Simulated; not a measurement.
Question: NaF (rock salt, space group No. 225) is relaxed with DFT-LDA with PAW potentials. What lattice parameters of the conventional cell result?

Answer: a = 4.502 Å.

Question: Is it a metal or does it have a gap at this level?

Answer: A gap of 6.46 eV, direct.

Measured, for comparison: gap (eV) 11.70 [temperature not stated; as given in David Koller, Peter Blaha, Fabien Tran, Journal of Physics Condensed Matter (2013), arXiv:1304.4470] against 6.46; a (Å) 4.582 [static lattice; 0 K; as given in Daniel Mejia-Rodriguez, S. B. Trickey, Physical review. B. (2018), arXiv:1807.09216] against 4.502. The calculation is for a static lattice.

Space group Fm-3m (rock salt). Symmetry was held in the LDA relaxation.

Potentials: the earlier of the program's two PAW sets. The files were generated under PBE; for other functionals the program regenerates the frozen cores, and for LDA and PBEsol the local potential too.
